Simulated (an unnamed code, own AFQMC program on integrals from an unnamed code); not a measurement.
# CH₂Si (singlet): quantum Monte Carlo beside coupled cluster at distance Si1–C2 = 1.774 Å, cc-pVDZ

Aim: compute CH₂Si (singlet) with auxiliary-field quantum Monte Carlo on the same integrals as coupled cluster, and set the energies side by side.

Program: unnamed code, Gaussian basis, and an in-house AFQMC program on its integrals; all values are calculated. Level of theory: cc-pVDZ, frozen cores. These are calculated values, not measurements.

The runs, in order: PBE (unrestricted); r2SCAN (unrestricted); PBE0 (unrestricted); B3LYP (unrestricted); wB97M-V (unrestricted); B2PLYP (unrestricted); CCSD(T) on RHF; CCSDT(Q) on RHF; Phaseless AFQMC, CISD trial on RHF; Phaseless AFQMC, single-determinant trial on RHF; Free-projection AFQMC, CISD trial on RHF; Free-projection AFQMC, first-order trial on RHF; UHF; CCSD(T) on UHF; CCSDT(Q) on UHF; Phaseless AFQMC, CISD trial on UHF; Phaseless AFQMC, single-determinant trial on UHF; Free-projection AFQMC, CISD trial on UHF; Phaseless AFQMC, first-order trial on UHF; Free-projection AFQMC, first-order trial on UHF.

9 further runs of the same task are left out: 1 for a known fault of the program, 8 that didn't finish.

### Step 1. The system

The geometry derives from a PBE0/def2-TZVP stationary point (not a proven minimum). One bond is set to the value named and the two fragments are kept rigid.

4 atoms, charge 0, spin multiplicity 1.

Atoms are counted from 1 here; the program's logs count them from 0.

Bond lengths: Si1–C2 1.775 Å, Si1–H3 1.482 Å, Si1–H4 1.482 Å. Angles: C2–Si1–H3 120.9°, C2–Si1–H4 120.9°, H3–Si1–H4 118.2°.

### Step 2. PBE (unrestricted)

Input file in.yaml:

```yaml
crystal:
  periodic: [false, false, false]
  atoms:
    - {symbol: Si, position_ang: [0.000000, 0.000000, 0.469659]}
    - {symbol: C, position_ang: [0.000000, 0.000000, -1.304890]}
    - {symbol: H, position_ang: [0.000000, 1.271280, 1.231239]}
    - {symbol: H, position_ang: [0.000000, -1.271280, 1.231239]}
basis:
  gaussian: {orbitals: cc-pVDZ}
magnetization: {spin_polarized: true, initial_magnetization: 0}
hamiltonian: {xc: {name: PBE}}
output: {orbitals: {seedname: orbitals}}
```

On the command line:

```console
dft run in.yaml --threads 1 --pin off --events-out ev --progress --plain --max-ram 1382MiB
```

What it wrote:

```text
Functional definition: PBE
  name "PBE"
  cite "Perdew, Burke & Ernzerhof, Phys. Rev. Lett. 77, 3865 (1996) doi:10.1103/PhysRevLett.77.3865"
  parent pbe
  parameter kappa = 0.804
  parameter beta = 0.06672455060314922
  exchange = pbe_x(kappa = kappa, mu = beta*pi^2/3)
  correlation = pbe_c(beta = beta)
534 factors; their error is unknown
mean field evaluation 1: about -8931.8442 eV, gradient 2.2e1 eV
mean field evaluation 2: about -8907.1838 eV, gradient 5.3e1 eV
mean field evaluation 4: about -8935.0639 eV, gradient 3.4e0 eV
mean field evaluation 8: about -8935.1692 eV, gradient 3.1e-2 eV
mean field evaluation 16: about -8935.1565 eV, gradient 4.9e-6 eV
mean field evaluation 32: about -8935.2910 eV, gradient 2.3e-5 eV
mean field evaluation 64: about -8931.8599 eV, gradient 1.3e-4 eV
mean field evaluation 96: about -8935.2096 eV, gradient 5.7e-2 eV
mean field evaluation 128: about -8933.7095 eV, gradient 1.7e0 eV
mean field evaluation 160: about -8934.6626 eV, gradient 2.0e0 eV
mean field -8935.29097700 eV, -328.3658868469 hartree, gradient 9.0e-6 eV, S^2 0.501941; 18 other end points of the search recorded, 0 dependent functions left out
reference -8935.29100367 eV, -328.3658878269 hartree; 11, 11 occupied and 31, 31 virtual orbitals, 534 factors
Total energy: -8935.29100367 eV, -328.3658878269 hartree
```

Wall time 10 s (1 thread of Arm Neoverse V1, shared host).

From the report: ⟨S²⟩ of the determinant 0.502 (pure singlet: 0.00). The determinant is far from a pure spin state, so its energy mixes those of several spin states (harmless only where they are near-degenerate, as at dissociation).

### Step 3. r2SCAN (unrestricted)

Edit in.yaml of step 2 so:

```diff
@@ -10,3 +10,2 @@
 magnetization: {spin_polarized: true, initial_magnetization: 0}
-hamiltonian: {xc: {name: PBE}}
-output: {orbitals: {seedname: orbitals}}
+hamiltonian: {xc: {name: r2SCAN}}
```

The command is unchanged.

What it wrote, shortened:

```text
Functional definition: r2SCAN
  name "r2SCAN"
  cite "Furness, Kaplan, Ning, Perdew & Sun, J. Phys. Chem. Lett. 11, 8208 (2020) doi:10.1021/acs.jpclett.0c02405"
  cite "Furness, Kaplan, Ning, Perdew & Sun, J. Phys. Chem. Lett. 11, 9248 (2020) doi:10.1021/acs.jpclett.0c03077"
  parent r2scan
[...]
534 factors; their error is unknown
[...]
mean field -8939.47517709 eV, -328.5196533642 hartree, gradient 6.3e-6 eV, S^2 0.639403; 13 other end points of the search recorded, 0 dependent functions left out
reference -8939.47518534 eV, -328.5196536675 hartree; 11, 11 occupied and 31, 31 virtual orbitals, 534 factors
Total energy: -8939.47518534 eV, -328.5196536675 hartree
```

Wall time 21 s (1 thread of Arm Neoverse V1, shared host).

From the report: ⟨S²⟩ of the determinant 0.639 (pure singlet: 0.00). The determinant is far from a pure spin state, so its energy mixes those of several spin states (harmless only where they are near-degenerate, as at dissociation).

### Step 4. PBE0 (unrestricted)

Edit in.yaml of step 3 so:

```diff
@@ -10,2 +10,3 @@
 magnetization: {spin_polarized: true, initial_magnetization: 0}
-hamiltonian: {xc: {name: r2SCAN}}
+hamiltonian: {xc: {name: PBE0}}
+output: {orbitals: {seedname: orbitals}}
```

The command is unchanged.

What it wrote, shortened:

```text
Functional definition: PBE0
  name "PBE0"
  cite "Adamo & Barone, J. Chem. Phys. 110, 6158 (1999) doi:10.1063/1.478522"
  cite "Perdew, Burke & Ernzerhof, Phys. Rev. Lett. 77, 3865 (1996) doi:10.1103/PhysRevLett.77.3865"
  parent pbe
[...]
402 factors; integrals over basis functions are off by at most 1.2e-3 eV
[...]
mean field -8936.08553843 eV, -328.3950864410 hartree, gradient 9.4e-6 eV, S^2 0.544425; 8 other end points of the search recorded, 0 dependent functions left out
reference -8936.08555841 eV, -328.3950871751 hartree; 11, 11 occupied and 31, 31 virtual orbitals, 402 factors
Total energy: -8936.08555841 eV, -328.3950871751 hartree
```

Run time: 4.2 s. Hardware: 1 thread of Arm Neoverse V1, shared host.

From the report: ⟨S²⟩ of the determinant 0.544 (pure singlet: 0.00). The determinant is far from a pure spin state, so its energy mixes those of several spin states (harmless only where they are near-degenerate, as at dissociation).

### Step 5. B3LYP (unrestricted)

Edit in.yaml of step 4 so:

```diff
@@ -10,3 +10,2 @@
 magnetization: {spin_polarized: true, initial_magnetization: 0}
-hamiltonian: {xc: {name: PBE0}}
-output: {orbitals: {seedname: orbitals}}
+hamiltonian: {xc: {name: B3LYP}}
```

Same command.

What it wrote, shortened:

```text
Functional definition: B3LYP
  name "B3LYP"
  cite "Stephens, Devlin, Chabalowski & Frisch, J. Phys. Chem. 98, 11623 (1994) doi:10.1021/j100096a001"
  cite "Becke, Phys. Rev. A 38, 3098 (1988) doi:10.1103/PhysRevA.38.3098"
  cite "Lee, Yang & Parr, Phys. Rev. B 37, 785 (1988) doi:10.1103/PhysRevB.37.785"
  cite "Vosko, Wilk & Nusair, Can. J. Phys. 58, 1200 (1980) doi:10.1139/p80-159"
[...]
402 factors; integrals over basis functions are off by at most 1.2e-3 eV
[...]
mean field -8941.49322756 eV, -328.5938153510 hartree, gradient 2.6e-6 eV, S^2 0.445880; 7 other end points of the search recorded, 0 dependent functions left out
reference -8941.49341806 eV, -328.5938223518 hartree; 11, 11 occupied and 31, 31 virtual orbitals, 402 factors
Total energy: -8941.49341806 eV, -328.5938223518 hartree
```

It took 4.1 s on 1 thread of Arm Neoverse V1, shared host.

From the report: ⟨S²⟩ of the determinant 0.446 (pure singlet: 0.00).

### Step 6. wB97M-V (unrestricted)

Edit in.yaml of step 5 so:

```diff
@@ -10,2 +10,3 @@
 magnetization: {spin_polarized: true, initial_magnetization: 0}
-hamiltonian: {xc: {name: B3LYP}}
+hamiltonian: {xc: {name: wB97M-V}}
+output: {orbitals: {seedname: orbitals}}
```

Same command.

What it wrote, shortened:

```text
Functional definition: wB97M-V
  name "wB97M-V"
  cite "Mardirossian & Head-Gordon, J. Chem. Phys. 144, 214110 (2016) doi:10.1063/1.4952647"
  cite "Becke, J. Chem. Phys. 107, 8554 (1997) doi:10.1063/1.475007"
  cite "Vydrov & Van Voorhis, J. Chem. Phys. 133, 244103 (2010) doi:10.1063/1.3521275"
  # Of w^i u^j: cxij and so on, Table III.
[...]
  gx(w, u) = 1 - cx + cx01*u + cx10*w
  gss(w, u) = css00 + css04*u^4 + css10*w + css20*w^2 + css43*w^4*u^3
  gos(w, u) = cos00 + cos10*w + (cos20 + cos21*u)*w^2 + (cos60 + cos61*u)*w^6
[...]
      + integral(e_c_pw_mod_opposite_spin*gos(b97_w_opposite, b97_u_opposite)) + vv10(b, c)
402 factors; integrals over basis functions are off by at most 1.2e-3 eV
142 factors; integrals over basis functions are off by at most 7.8e-6 eV
[...]
mean field -8939.66247492 eV, -328.5265364324 hartree, gradient 3.1e-6 eV, S^2 0.021504; 6 other end points of the search recorded, 0 dependent functions left out
reference -8939.66250676 eV, -328.5265376024 hartree; 11, 11 occupied and 31, 31 virtual orbitals, 402 factors
Total energy: -8939.66250676 eV, -328.5265376024 hartree
```

It took 24 s on 1 thread of Arm Neoverse V1, shared host.

From the report: ⟨S²⟩ of the determinant 0.022 (pure singlet: 0.00).

### Step 7. B2PLYP (unrestricted)

Edit in.yaml of step 6 so:

```diff
@@ -10,3 +10,3 @@
 magnetization: {spin_polarized: true, initial_magnetization: 0}
-hamiltonian: {xc: {name: wB97M-V}}
-output: {orbitals: {seedname: orbitals}}
+hamiltonian: {xc: {name: B2PLYP}}
+correlation: {electrons: outside_noble_gas}
```

Same command.

What it wrote, shortened:

```text
Functional definition: B2PLYP
  name "B2PLYP"
  cite "Grimme, J. Chem. Phys. 124, 034108 (2006) doi:10.1063/1.2148954"
  cite "Becke, Phys. Rev. A 38, 3098 (1988) doi:10.1103/PhysRevA.38.3098"
  cite "Lee, Yang & Parr, Phys. Rev. B 37, 785 (1988) doi:10.1103/PhysRevB.37.785"
[...]
402 factors; integrals over basis functions are off by at most 1.2e-3 eV
[...]
mean field -8934.40860214 eV, -328.3334601688 hartree, gradient 9.2e-7 eV, S^2 0.545025; 9 other end points of the search recorded, 0 dependent functions left out
6 core orbitals not correlated: weight in the atoms' cores, before any rotation towards them, 1.000 or more for the frozen orbitals, at most 0.000 for the correlated occupied ones
reference -8934.40872343 eV, -328.3334646262 hartree; 5, 5 occupied and 31, 31 virtual orbitals, 402 factors
second order -6.62503390 eV of doubles, -0.00000000 eV of singles
Total energy: -8936.19748258 eV, -328.3992003125 hartree
```

It took 7 s on 1 thread of Arm Neoverse V1, shared host.

From the report: ⟨S²⟩ of the determinant 0.545 (pure singlet: 0.00). The determinant is far from a pure spin state, so its energy mixes those of several spin states (harmless only where they are near-degenerate, as at dissociation).

### Step 8. CCSD(T) on RHF

Edit in.yaml of step 7 so:

```diff
@@ -9,4 +9,3 @@
   gaussian: {orbitals: cc-pVDZ}
-magnetization: {spin_polarized: true, initial_magnetization: 0}
-hamiltonian: {xc: {name: B2PLYP}}
-correlation: {electrons: outside_noble_gas}
+magnetization: {spin_polarized: false}
+correlation: {method: ccsd_t, electrons: outside_noble_gas, hamiltonian_folder: ham}
```

Launched as before.

What it wrote, shortened:

```text
Functional definition: HF
  name "HF"
  cite "Fock, Z. Phys. 61, 126 (1930) doi:10.1007/BF01340294"
  parent pbe
[...]
402 factors; integrals over basis functions are off by at most 1.2e-3 eV
[...]
mean field -8918.41576357 eV, -327.7457341919 hartree, gradient 1.8e-6 eV, S^2 0.000000; 1 other end points of the search recorded, 0 dependent functions left out; unrestricted orbitals would lower it
determinant -8918.41576357 eV, -327.7457341919 hartree, with singles and doubles -8924.92304235 eV, -327.9848722764 hartree
determinant -8915.66952572 eV, -327.6448118124 hartree, with singles and doubles -8921.74890691 eV, -327.8682249504 hartree
6 core orbitals not correlated: weight in the atoms' cores, before any rotation towards them, 1.000 or more for the frozen orbitals, at most 0.000 for the correlated occupied ones
reference -8918.41576357 eV, -327.7457341919 hartree; 5, 5 occupied and 31, 31 virtual orbitals, 402 factors
second order -5.35692597 eV of doubles, -0.00000000 eV of singles
cycle   1  -6.50774359 eV  change   -4.6e-4 eV  update   1.6e-3
[...]
cycle   9  -6.50877899 eV  change    1.3e-6 eV  update   1.8e-6
perturbative correction -0.27543208 eV, -0.0101219421 hartree
Total energy: -8925.19997463 eV, -327.9950493499 hartree
```

It took 0.72 s on 1 thread of Arm Neoverse V1, shared host.

From the report: correlation -6.7842 eV; T1 0.024; largest double amplitude 0.17.

This run also writes the integrals to the folder ham.

### Step 9. CCSDT(Q) on RHF

Edit in.yaml of step 8 so:

```diff
@@ -10,2 +10,2 @@
 magnetization: {spin_polarized: false}
-correlation: {method: ccsd_t, electrons: outside_noble_gas, hamiltonian_folder: ham}
+correlation: {method: ccsdt_q, electrons: outside_noble_gas}
```

Same command.

What it wrote, shortened:

```text
Functional definition: HF
  name "HF"
  cite "Fock, Z. Phys. 61, 126 (1930) doi:10.1007/BF01340294"
  parent pbe
[...]
787 factors; integrals over basis functions are off by at most 2.3e-7 eV
[...]
mean field -8918.41581213 eV, -327.7457359765 hartree, gradient 1.9e-6 eV, S^2 0.000000; 1 other end points of the search recorded, 0 dependent functions left out; unrestricted orbitals would lower it
determinant -8918.41581213 eV, -327.7457359765 hartree, with singles and doubles -8924.92309151 eV, -327.9848740829 hartree
determinant -8915.66956762 eV, -327.6448133520 hartree, with singles and doubles -8921.74896285 eV, -327.8682270063 hartree
6 core orbitals not correlated: weight in the atoms' cores, before any rotation towards them, 1.000 or more for the frozen orbitals, at most 0.000 for the correlated occupied ones
reference -8918.41581213 eV, -327.7457359765 hartree; 5, 5 occupied and 31, 31 virtual orbitals, 787 factors
second order -5.35696807 eV of doubles, -0.00000000 eV of singles
cycle   1  -6.05611125 eV  change   -7.0e-1 eV  update   1.0e-1
[...]
cycle  23  -6.82590486 eV  change    1.9e-7 eV  update   5.9e-7
perturbative correction -0.02493199 eV, -0.0009162337 hartree
Total energy: -8925.26664898 eV, -327.9974995870 hartree
```

Wall time 4.7 s (1 thread of Arm Neoverse V1, shared host).

From the report: correlation -6.8508 eV; T1 0.026; largest double amplitude 0.19.

### Step 10. Phaseless AFQMC, CISD trial on RHF

It reads the integrals that the CCSD(T) run on this determinant wrote.

On the command line:

```console
afqmc ham --method phaseless --trial cisd --walkers 70 --populations 1 --least-time 40 --time-step 0.005 --steps-per-block 50 --equilibration-blocks 28 --max-blocks 300 --target-error 0.00038 --factor-cut 1e-05 --seed 9067 --release-times 0.24,0.51,0.99,1.62,2.4 --release-step 0.03 --release-every 4 --taylor-order 6
```

What it wrote:

```text
orbitals 36  electrons 5 5  factors 268 of 402
reference energy -327.74573419 Eh
CCSD correlation -0.23919301 Eh in 12 cycles, weight of the determinant in the CISD state 0.8412
energy of the start -327.984927 Eh
 block  time / (1/Eh)  mean weight  energy / Eh
     1     0.250  1.0008  -327.981167
     2     0.500  0.9994  -327.981255
     3     0.750  1.0000  -327.983428
     4     1.000  1.0015  -327.984830
     5     1.250  1.0011  -327.986490
     6     1.500  0.9979  -327.985546
     7     1.750  1.0020  -327.985503
     8     2.000  1.0001  -327.986596
     9     2.250  1.0005  -327.993143
    10     2.500  0.9983  -327.990933
    17     4.250  1.0028  -327.999763
    25     6.250  0.9997  -328.000078
    33     8.250  1.0004  -328.012009
    41    10.250  0.9998  -327.993836
    49    12.250  1.0020  -327.995099
    57    14.250  1.0003  -327.992753
    65    16.250  0.9985  -327.996541
    73    18.250  1.0005  -327.987312
    81    20.250  1.0017  -327.996816
    89    22.250  1.0007  -328.011140
    97    24.250  1.0006  -328.007086
   105    26.250  1.0020  -327.996404
   113    28.250  1.0011  -327.999464
   121    30.250  0.9992  -328.003358
   129    32.250  1.0010  -327.997418
   137    34.250  1.0005  -327.994461
   145    36.250  1.0008  -327.997643
   153    38.250  1.0001  -327.991720
   161    40.250  1.0014  -327.998426
   169    42.250  1.0011  -327.990145
   177    44.250  0.9986  -327.990417
   185    46.250  0.9994  -327.988308
   193    48.250  1.0023  -327.986335
   201    50.250  0.9984  -327.995961
   209    52.250  1.0002  -327.988827
   217    54.250  1.0024  -327.990298
   225    56.250  0.9973  -327.994954
   233    58.250  0.9984  -327.995503
   241    60.250  1.0011  -327.995016
   249    62.250  0.9978  -327.995174
   257    64.250  1.0012  -327.991042
   265    66.250  0.9997  -328.005027
   273    68.250  0.9993  -328.001257
   281    70.250  1.0016  -327.994822
   289    72.250  0.9995  -327.996259
   297    74.250  0.9976  -328.014764
   305    76.250  0.9994  -327.991567
   313    78.250  1.0016  -327.997227
   321    80.250  1.0020  -328.001481
blocks merged  error / Eh  count
     1  0.000347  300
     2  0.000434  150
     4  0.000544  75
     8  0.000633  37
    16  0.000736  18
    32  0.000834  9
released: time / (1/Eh)  energy / Eh  error  mean overlap
  0.24  -327.995998  0.000646  1.0062
  0.51  -327.996715  0.000604  0.9967
  0.99  -327.996714  0.000603  0.9886
  1.62  -327.997083  0.000691  0.9977
  2.40  -327.998225  0.001103  0.9727
energy -327.995573 +/- 0.000736 Eh
```

Energy -8925.2142 ± 0.0200 eV. Caveats: constraint bias not in the error; error above the target.

### Step 11. Phaseless AFQMC, single-determinant trial on RHF

It reads the integrals that the CCSD(T) run on this determinant wrote.

On the command line:

```console
afqmc ham --method phaseless --trial hf --walkers 140 --populations 1 --least-time 40 --time-step 0.005 --steps-per-block 20 --equilibration-blocks 112 --max-blocks 600 --target-error 0.00114 --factor-cut 1e-05 --seed 1299 --taylor-order 6
```

What it wrote:

```text
orbitals 36  electrons 5 5  factors 268 of 402
reference energy -327.74573419 Eh
CCSD correlation -0.23919301 Eh in 12 cycles, weight of the determinant in the CISD state 0.8412
energy of the start -327.745734 Eh
 block  time / (1/Eh)  mean weight  energy / Eh
     1     0.100  1.0004  -327.783279
     2     0.200  1.0022  -327.812514
     3     0.300  1.0005  -327.838029
     4     0.400  1.0014  -327.853303
     5     0.500  1.0014  -327.871712
     6     0.600  1.0007  -327.890428
     7     0.700  1.0003  -327.906628
     8     0.800  1.0011  -327.917463
     9     0.900  1.0011  -327.926162
    10     1.000  1.0002  -327.934203
    18     1.800  0.9987  -327.956900
    35     3.500  0.9999  -327.980878
    52     5.200  0.9987  -327.996300
    69     6.900  0.9992  -328.026720
    86     8.600  1.0006  -327.967295
   103    10.300  1.0001  -328.016227
   120    12.000  1.0000  -327.991788
   137    13.700  1.0000  -327.984802
   154    15.400  1.0014  -327.998830
   171    17.100  0.9988  -328.010465
   188    18.800  1.0003  -328.011506
   205    20.500  1.0009  -328.030365
   222    22.200  1.0017  -327.977890
   239    23.900  1.0003  -328.044179
   256    25.600  1.0008  -328.039599
   273    27.300  1.0020  -328.056512
   290    29.000  0.9989  -327.994854
   307    30.700  1.0014  -327.989546
   324    32.400  0.9993  -327.978682
   341    34.100  0.9987  -327.985193
   358    35.800  0.9984  -328.013602
   375    37.500  1.0023  -328.012329
   392    39.200  0.9985  -327.979247
   409    40.900  1.0004  -327.992675
   426    42.600  1.0002  -327.954561
   443    44.300  1.0009  -327.990476
   460    46.000  1.0002  -327.980726
   477    47.700  0.9989  -327.993885
   494    49.400  1.0004  -328.001100
   511    51.100  0.9984  -327.970590
   528    52.800  0.9973  -328.013665
   545    54.500  1.0009  -327.990100
   562    56.200  1.0002  -328.035579
   579    57.900  0.9985  -327.963867
   596    59.600  0.9994  -327.989938
   613    61.300  0.9977  -328.014937
   630    63.000  1.0012  -328.000541
   647    64.700  1.0003  -328.012965
   664    66.400  0.9992  -328.061358
   681    68.100  1.0006  -328.072342
   698    69.800  1.0005  -328.000618
blocks merged  error / Eh  count
     1  0.001056  600
     2  0.001397  300
     4  0.001819  150
     8  0.002346  75
    16  0.002896  37
    32  0.003508  18
    64  0.004294  9
energy -328.004483 +/- 0.003508 Eh
```

Energy -8925.4567 ± 0.0955 eV. The run doesn't count as converged. Caveats: constraint bias not in the error; error above the target. The error still grows with block length (0.0788 to 0.1168 eV), so the bar may be too small.

### Step 12. Free-projection AFQMC, CISD trial on RHF

It reads the integrals that the CCSD(T) run on this determinant wrote.

On the command line:

```console
afqmc ham --method free --trial cisd --walkers 70 --time-step 0.03 --max-blocks 80 --target-error 0.00038 --factor-cut 1e-05 --seed 5640 --times 0,0.21,0.42,0.81,1.2,1.8,2.4,3 --taylor-order 8
```

What it wrote:

```text
orbitals 36  electrons 5 5  factors 268 of 402
reference energy -327.74573419 Eh
CCSD correlation -0.23919301 Eh in 12 cycles, weight of the determinant in the CISD state 0.8412
repeat  energy at the last time / Eh  error
    10  -327.996575  0.001847
    20  -327.996227  0.001313
    30  -327.996264  0.000923
    40  -327.995741  0.000829
    50  -327.995783  0.000751
    60  -327.996057  0.000665
    70  -327.995653  0.000585
    80  -327.995839  0.000541
time / (1/Eh)  energy / Eh  error  mean overlap
  0.00  -327.984537  0.000272  1.1873
  0.21  -327.989011  0.000311  1.1903
  0.42  -327.991753  0.000340  1.1830
  0.81  -327.993784  0.000416  1.1971
  1.20  -327.995380  0.000387  1.2070
  1.80  -327.995620  0.000405  1.2302
  2.40  -327.996289  0.000503  1.2436
  3.00  -327.995839  0.000541  1.2725
energy -327.995839 +/- 0.000541 Eh
```

Energy -8925.2215 ± 0.0147 eV. Caveats: remainder of the start not in the error.

[end of part 1 of 2]
